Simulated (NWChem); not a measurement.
# CH4O (methanol): M06-2X/6-311G(2df,2pd)

Aim: the vertical ionisation energy of CH4O (methanol) at M06-2X/6-311G(2df,2pd), from 2 runs. 

Program for the calculation: NWChem 7.3.0.

**The experiment to reproduce.**

NIST CCCBDB quotes, for the gas: vertical ionisation energy 10.96 eV.

The results are compared with them further down.

**1. The system as given**

The species is CH4O (6 atoms), meant as a singlet with charge 0. SMILES: `CO`. Geometry: relaxed at PBE0-D4/def2-TZVP.

Bond lengths: C1–O2 1.409 Å, C1–H3 1.090 Å, C1–H4 1.097 Å, C1–H5 1.097 Å, O2–H6 0.959 Å. Angles: C1–O2–H6 108.5°, O2–C1–H3 107.0°, O2–C1–H4 112.4°, O2–C1–H5 112.4°, H3–C1–H4 108.1°, H3–C1–H5 108.1°, H4–C1–H5 108.6°.

**2. A single-point energy at M06-2X/6-311G(2df,2pd)**

ch4o.nw

```
echo
start ch4o
title "CH4O energy"
memory stack 880 mb heap 220 mb global 1100 mb

geometry noautosym nocenter noautoz
  C       -0.088400      -0.207400      -0.275700
  O       -0.165000       0.316500       1.030100
  H       -0.864700      -0.968400      -0.360900
  H        0.878800      -0.683600      -0.479200
  H       -0.272700       0.554400      -1.043400
  H        0.512100       0.988500       1.129100
end

basis spherical bse
  C library "6-311G(2df,2pd)"
  O library "6-311G(2df,2pd)"
  H library "6-311G(2df,2pd)"
end

dft
  xc m06-2x
  grid fine
  convergence energy 1e-08
  iterations 100
  mulliken
  print low
end

task dft
```

Command:

```sh
$ nwchem ch4o.nw > ch4o.out
```

Output:

```text
[...]
 d= 0,ls=0.0,diis     1   -115.6688495900 -1.56D+02  4.00D-03  4.10D-01     4.3
[...]
 d= 0,ls=0.0,diis     8   -115.7068925821 -2.15D-09  4.18D-07  1.64D-08    29.9
         Total DFT energy =     -115.706892582094
      One electron energy =     -237.327000412842
           Coulomb energy =       96.642897906391
    Exchange-Corr. energy =      -15.480795612676
 Nuclear repulsion energy =       40.458005537033
[...]
      Total Density - Mulliken Population Analysis
     ---------------------------------------------
    Atom       Charge   Shell Charges
 -----------   ------   -------------------------------------------------------
    1 C    6     5.74   1.11  0.88  0.63  0.73  1.35  0.38  0.60  0.02  0.04  0.01
    2 O    8     8.44   1.09  0.91  0.97  0.98  2.04  0.84  1.58  0.00  0.02  0.00
    3 H    1     0.99   0.28  0.55  0.13  0.01  0.03  0.00
    4 H    1     1.03   0.28  0.57  0.14  0.01  0.03  0.00
    5 H    1     1.03   0.28  0.57  0.14  0.01  0.03  0.00
    6 H    1     0.78   0.27  0.37  0.06  0.02  0.06  0.01
[...]
```

It took 31 s on 1 thread of Intel Xeon Platinum 8175M at 2.50GHz (Skylake/Cascade Lake), shared host; peak memory 0.12 GiB.

**3. The doublet cation at the same level**

job.nw

```
START job
TITLE "CH4O M06-2X"
memory stack 880 mb heap 220 mb global 1100 mb
charge 1
GEOMETRY noautosym nocenter noautoz
C     -0.088400    -0.207400    -0.275700
O     -0.165000     0.316500     1.030100
H     -0.864700    -0.968400    -0.360900
H      0.878800    -0.683600    -0.479200
H     -0.272700     0.554400    -1.043400
H      0.512100     0.988500     1.129100
END
BASIS spherical bse
C library "6-311G(2df,2pd)"
O library "6-311G(2df,2pd)"
H library "6-311G(2df,2pd)"
END
DFT
xc m06-2x
mult 2
grid fine
convergence energy 1e-08
maxiter 100
mulliken
print low
END
TASK dft energy
```

Command:

```sh
$ nwchem job.nw > job.out
```

Output:

```text
[...]
 d= 0,ls=0.0,diis     1   -115.0919300941 -1.56D+02  4.44D-03  4.80D-01     5.8
[...]
 d= 0,ls=0.0,diis    13   -115.3035988545 -7.11D-10  7.96D-08  1.30D-10    67.9
[...]
         Total DFT energy =     -115.303598854536
      One electron energy =     -230.891863993963
           Coulomb energy =       90.222253796117
    Exchange-Corr. energy =      -15.091994193723
 Nuclear repulsion energy =       40.458005537033
[...]
      Total Density - Mulliken Population Analysis
     ---------------------------------------------
    Atom       Charge   Shell Charges
 -----------   ------   -------------------------------------------------------
    1 C    6     5.74   1.11  0.88  0.63  0.75  1.37  0.39  0.55  0.02  0.04  0.01
    2 O    8     7.94   1.09  0.91  0.93  1.06  1.96  0.81  1.16  0.00  0.03  0.00
    3 H    1     0.91   0.27  0.54  0.06  0.01  0.03  0.00
    4 H    1     0.86   0.25  0.50  0.06  0.01  0.04  0.00
    5 H    1     0.86   0.25  0.50  0.06  0.01  0.04  0.00
    6 H    1     0.70   0.25  0.35  0.02  0.02  0.05  0.01
[...]
      <S2> =      0.7551 (Exact =     0.7500)
[...]
```

Run time: 69 s. Hardware: 1 thread of Intel Xeon Platinum 8175M at 2.50GHz (Skylake/Cascade Lake), shared host; peak memory 0.12 GiB.

**4. Outcome**

At M06-2X/6-311G(2df,2pd):

| quantity | value |
| --- | --- |
| singlet CH4O: total energy | -115.70689 Eh |
| doublet cation: total energy | -115.30360 Eh |
| doublet cation: ⟨S²⟩ | 0.755 |
| vertical ionisation energy (to the doublet cation) | 10.974 eV |

Removing an electron at fixed nuclei costs 10.97 eV (253 kcal/mol). The measured vertical value is 10.96 eV (NIST CCCBDB): this level is 0.01 eV (0.1 %) too high. Mulliken charges (doublet cation) run from +0.06 on O2 to +0.30 on H6.
